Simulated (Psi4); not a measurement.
**C2H4Cl2 (1,1-dichloroethane) at BLYP/cc-pVDZ**

Aim: the vertical ionisation energy of C2H4Cl2 (1,1-dichloroethane) at BLYP/cc-pVDZ, from 2 runs. 

Program for the calculation: Psi4 1.11.

10 further runs of the same task are left out: 8 that didn't finish, 2 set aside as unsound or not needed.

**Measured values to compare with.**

NIST CCCBDB quotes, for the gas: dipole moment 2.06 D.

How close the calculation comes is told below.

## 1. The system as given

C2H4Cl2 has 8 atoms, charge 0, and is taken as a singlet. As SMILES, `CC(Cl)Cl`. The coordinates come from a PBE0-D4/def2-TZVP relaxation.

Bond lengths: C1–C2 1.504 Å, C2–Cl3 1.777 Å, C2–Cl4 1.777 Å, C1–H5 1.090 Å, C1–H6 1.091 Å, C1–H7 1.091 Å, C2–H8 1.087 Å. Some angles: C1–C2–Cl3 110.8°, C1–C2–Cl4 110.8°, Cl3–C2–Cl4 110.4°, C1–C2–H8 112.5°, Cl3–C2–H8 106.0°, Cl4–C2–H8 106.0°, C2–C1–H5 110.4°, C2–C1–H6 109.6°, C2–C1–H7 109.6°, H5–C1–H6 109.0°.

## 2. Energy and forces at BLYP/cc-pVDZ

c2h4cl2.xyz

```xyz
8
C2H4Cl2
C      0.213020     0.798120    -0.002120
C     -0.185930    -0.645420     0.131760
Cl     1.107800    -1.715690    -0.450970
Cl    -1.697540    -0.967710    -0.745710
H      0.389570     1.047800    -1.048450
H     -0.583060     1.435840     0.385990
H      1.127130     0.979860     0.565730
H     -0.370980    -0.932790     1.163760
```

run.py

```python
import numpy as np
from ase.calculators.psi4 import Psi4
from ase.io import read

atoms = read('c2h4cl2.xyz')
calc = Psi4(atoms=atoms, method='blyp', basis='cc-pVDZ', memory='1600MB', num_threads=1, charge=0, multiplicity=1, label='c2h4cl2', reference='rks')
calc.psi4.set_options({'puream': True, 'e_convergence': 1e-09, 'd_convergence': 1e-08, 'scf_type': 'pk', 'dft_radial_points': 99, 'dft_spherical_points': 590})
atoms.calc = calc

forces = atoms.get_forces()
print(f'energy: {atoms.get_potential_energy():.6f} eV')
print('forces / eV A^-1')
print(np.round(forces, 5))
```

Command:

```bash
$ python run.py
```

c2h4cl2.dat:

```text
[...]
  Running in c1 symmetry.
[...]
  Nuclear repulsion =  209.822857765772625
[...]
  Multiplicity = 1
[...]
  Nalpha       = 25
  Nbeta        = 25
[...]
    Number of basis functions: 84
[...]
   @RKS iter   1:  -998.64130920684340    1.27819e-01   9.21532e-03 ADIIS/DIIS
[...]
   @RKS iter  11:  -998.96717042191426   -2.29647e-11   7.59049e-09 DIIS
[...]
    Orbital Energies [Eh]
    ---------------------
    Doubly Occupied:
       1A   -100.740927     2A   -100.740927     3A    -10.035685
       4A     -9.942472     5A     -9.172284     6A     -9.172233
       7A     -7.005531     8A     -7.005531     9A     -6.993966
      10A     -6.993965    11A     -6.993617    12A     -6.993616
      13A     -0.823316    14A     -0.739558    15A     -0.671526
      16A     -0.548491    17A     -0.438425    18A     -0.418415
      19A     -0.390543    20A     -0.346908    21A     -0.345825
      22A     -0.277832    23A     -0.268305    24A     -0.252941
      25A     -0.251259
[...]
  @RKS Final Energy:  -998.96717042191426
   => Energetics <=
    Nuclear Repulsion Energy =            209.8228577657726248
    One-Electron Energy =               -1793.4105909485733719
    Two-Electron Energy =                 653.4309133818114788
    DFT Exchange-Correlation Energy =     -68.8103506209249929
    Empirical Dispersion Energy =           0.0000000000000000
    VV10 Nonlocal Energy =                  0.0000000000000000
    Total Energy =                       -998.9671704219142612
[...]
 Multipole Moments:
 ------------------------------------------------------------------------------------
     Multipole            Electronic (a.u.)      Nuclear  (a.u.)        Total (a.u.)
 ------------------------------------------------------------------------------------
 L = 1.  Multiply by 2.5417464519 to convert [e a0] to [Debye]
 Dipole X            :         -1.3500568            1.4538219            0.1037651
 Dipole Y            :         -6.0042407            6.5811276            0.5768868
 Dipole Z            :         -2.3875586            2.8639390            0.4763805
 Magnitude           :                                                    0.7553171
[...]
  -Total Gradient:
     Atom            X                  Y                   Z
    ------   -----------------  -----------------  -----------------
       1       -0.000542052022    -0.002308180190    -0.000761348830
       2       -0.001018331501    -0.006481954749    -0.006751678976
       3       -0.018462978346     0.014852608701     0.006613685554
       4        0.021695701903     0.004145734027     0.010833630462
       5       -0.001942665795    -0.003205330798     0.010361389037
       6        0.007500216446    -0.007056216316    -0.003904584598
       7       -0.009075409277    -0.002634537112    -0.005644496305
       8        0.001848497134     0.002704048013    -0.010733912944
[...]
```

Standard output:

```text
energy: -27183.281300 eV
forces / eV A^-1
[[ 0.02787  0.11869  0.03915]
 [ 0.05236  0.33332  0.34719]
 [ 0.9494  -0.76375 -0.34009]
 [-1.11564 -0.21318 -0.55709]
 [ 0.0999   0.16482 -0.5328 ]
 [-0.38568  0.36285  0.20078]
 [ 0.46668  0.13547  0.29025]
 [-0.09505 -0.13905  0.55196]]
```

Wall time 95 s (1 thread of Intel Xeon Platinum 8259CL at 2.50GHz (Skylake/Cascade Lake), shared host); peak memory 0.97 GiB.

## 3. The doublet cation: the energy at UBLYP/cc-pVDZ

job.json

```json
{
  "schema_name": "qcschema_input",
  "schema_version": 1,
  "molecule": {
    "schema_name": "qcschema_molecule",
    "schema_version": 2,
    "symbols": ["C", "C", "Cl", "Cl", "H", "H", "H", "H"],
    "geometry": [0.40254946, 1.50822821, -0.00400622, -0.35135678, -1.21966704, 0.24899031, 2.0934386, -3.24218421, -0.85220979, -3.20788569, -1.82870687, -1.40918767, 0.73618061, 1.98005503, -1.98128336, -1.10182371, 2.71334436, 0.72941539, 2.12996701, 1.85166704, 1.06907476, -0.7010506, -1.76271763, 2.19918767],
    "molecular_charge": 1,
    "molecular_multiplicity": 2,
    "fix_symmetry": "c1",
    "fix_com": true,
    "fix_orientation": true
  },
  "driver": "energy",
  "model": {
    "method": "blyp",
    "basis": "cc-pVDZ"
  },
  "keywords": {
    "reference": "uks",
    "puream": true,
    "e_convergence": 1e-09,
    "d_convergence": 1e-08,
    "scf_type": "pk",
    "dft_radial_points": 99,
    "dft_spherical_points": 590,
    "maxiter": 100
  }
}
```

Command:

```bash
$ psi4 --qcschema job.json -n 1 --memory 1600MB
```

stdout:

```text
[...]
  Running in c1 symmetry.
[...]
  Nuclear repulsion =  209.822857910005155
[...]
  Multiplicity = 2
[...]
  Nalpha       = 25
  Nbeta        = 24
[...]
    Number of basis functions: 84
[...]
   @UKS iter   1:  -998.27448428087644    4.94644e-01   9.07967e-03 ADIIS/DIIS
[...]
   @UKS iter  19:  -998.59294964106630   -1.13687e-13   6.23720e-09 DIIS
[...]
   @S^2 Observed:                7.508818926E-01
[...]
    Orbital Energies [Eh]
    ---------------------
    Alpha Occupied:
       1A   -101.021484     2A   -101.021483     3A    -10.287378
       4A    -10.157212     5A     -9.450921     6A     -9.450867
       7A     -7.282078     8A     -7.282077     9A     -7.279182
      10A     -7.279181    11A     -7.269788    12A     -7.269787
      13A     -1.084579    14A     -1.007992    15A     -0.905339
      16A     -0.789020    17A     -0.682803    18A     -0.660160
      19A     -0.627315    20A     -0.568039    21A     -0.559600
      22A     -0.537369    23A     -0.527644    24A     -0.520812
      25A     -0.504048
    Alpha Virtual:
[...]
  @UKS Final Energy:  -998.59294964106630
   => Energetics <=
    Nuclear Repulsion Energy =            209.8228579100051547
    One-Electron Energy =               -1780.6402808034101781
    Two-Electron Energy =                 640.6817473208861884
    DFT Exchange-Correlation Energy =     -68.4572740685476191
    Empirical Dispersion Energy =           0.0000000000000000
    VV10 Nonlocal Energy =                  0.0000000000000000
    Total Energy =                       -998.5929496410662978
[...]
 Multipole Moments:
 ------------------------------------------------------------------------------------
     Multipole            Electronic (a.u.)      Nuclear  (a.u.)        Total (a.u.)
 ------------------------------------------------------------------------------------
 L = 1.  Multiply by 2.5417464519 to convert [e a0] to [Debye]
 Dipole X            :         17.2984213          -17.5751711           -0.2767499
 Dipole Y            :         78.5759592          -79.6914325           -1.1154734
 Dipole Z            :         34.7607444          -34.9574578           -0.1967134
 Magnitude           :                                                    1.1660049
[...]
```

The result, in JSON:

```text
{
 "driver": "energy",
 "model": {
  "method": "blyp",
  "basis": "cc-pVDZ"
 },
 "success": true,
 "return_result": -998.5929496410663,
 "properties": {
  "calcinfo_nbasis": 84,
  "calcinfo_nmo": 84,
  "calcinfo_nalpha": 25,
  "calcinfo_nbeta": 24,
  "calcinfo_natom": 8,
  "nuclear_repulsion_energy": 209.82285791000515,
  "return_energy": -998.5929496410663,
  "scf_one_electron_energy": -1780.6402808034102,
  "scf_two_electron_energy": 640.6817473208862,
  "scf_xc_energy": -68.45727406854762,
  "scf_dipole_moment": [-0.2767498605514014, -1.1154733529499339, -0.19671337089921792],
  "scf_total_energy": -998.5929496410663,
  "scf_iterations": 19
 }
}
```

Run time: 1.7 min. Hardware: 1 thread of Intel Xeon Platinum 8259CL at 2.50GHz (Skylake/Cascade Lake), shared host; peak memory 0.92 GiB.

## 4. Outcome

At BLYP/cc-pVDZ:

```
                                          quantity          value
                     singlet C2H4Cl2: total energy  -998.96717 Eh
                    singlet C2H4Cl2: dipole moment         1.92 D
                      singlet C2H4Cl2: HOMO energy       -6.84 eV
                      singlet C2H4Cl2: LUMO energy       -0.56 eV
                    singlet C2H4Cl2: HOMO–LUMO gap        6.28 eV
         singlet C2H4Cl2: largest force on an atom     1.265 eV/Å
                      doublet cation: total energy  -998.59295 Eh
doublet cation: HOMO energy (highest over α and β)      -13.54 eV
 doublet cation: LUMO energy (lowest over α and β)      -13.48 eV
                              doublet cation: ⟨S²⟩          0.751
vertical ionisation energy (to the doublet cation)      10.183 eV
```

**Reading.** The vertical ionisation energy comes to 10.18 eV (983 kJ/mol). The largest force (singlet C2H4Cl2) is 1.27 eV/Å: the shape isn't a stationary point for this species at this level. The negative HOMO energy of the first species, 6.84 eV, lies 3.35 eV below that difference. At BLYP/cc-pVDZ: Experiment gives 2.06 D for the dipole moment (NIST CCCBDB), so the computed value is 0.14 D (7 %) too low.
